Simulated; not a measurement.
Ir (fcc (Cu type)): measured values beside static-lattice DFT from the program (plane waves, PAW), each functional on its own relaxed cell.

Basis and source of the measured values:
- a, V: static lattice; 0 K; static lattice: zero-point anharmonic expansion removed; as given in Daniel Mejia-Rodriguez, S. B. Trickey, Physical review. B. (2018), arXiv:1807.09216

| quantity | measured | LDA | PBE | PBE+D3(BJ) | PBEsol | r²SCAN | r²SCAN+D4 |
|---|---|---|---|---|---|---|---|
| a (Å) | 3.831 | … | 3.870 | 3.840 | 3.830 | 3.845 | 3.836 |
| V (Å³/atom) | 14.06 | … | 14.49 | 14.16 | 14.05 | 14.21 | 14.11 |

Question: Complete the blanks.

Answer: 
- a (Å), LDA: 3.811
- V (Å³/atom), LDA: 13.84

Errors where the measurement is reduced to the static lattice: a: LDA -0.5 %, PBE 1.0 %, PBE+D3(BJ) 0.2 %, PBEsol 0.0 %, r²SCAN 0.4 %, r²SCAN+D4 0.1 %; V: LDA -1.6 %, PBE 3.1 %, PBE+D3(BJ) 0.7 %, PBEsol -0.1 %, r²SCAN 1.1 %, r²SCAN+D4 0.4 %.

All cells were relaxed under the symmetry of their starts (and spin orders); stability against distortions was not tested throughout. Named crystals with no word on spin ran without spin polarisation. Scalar-relativistic: spin–orbit coupling is off unless named, which matters more the heavier the elements.

Potentials: the earlier of the program's two PAW sets. The files were generated under PBE; for other functionals the program regenerates the frozen cores, and for LDA and PBEsol the local potential too.

The program is a plane-wave DFT code.
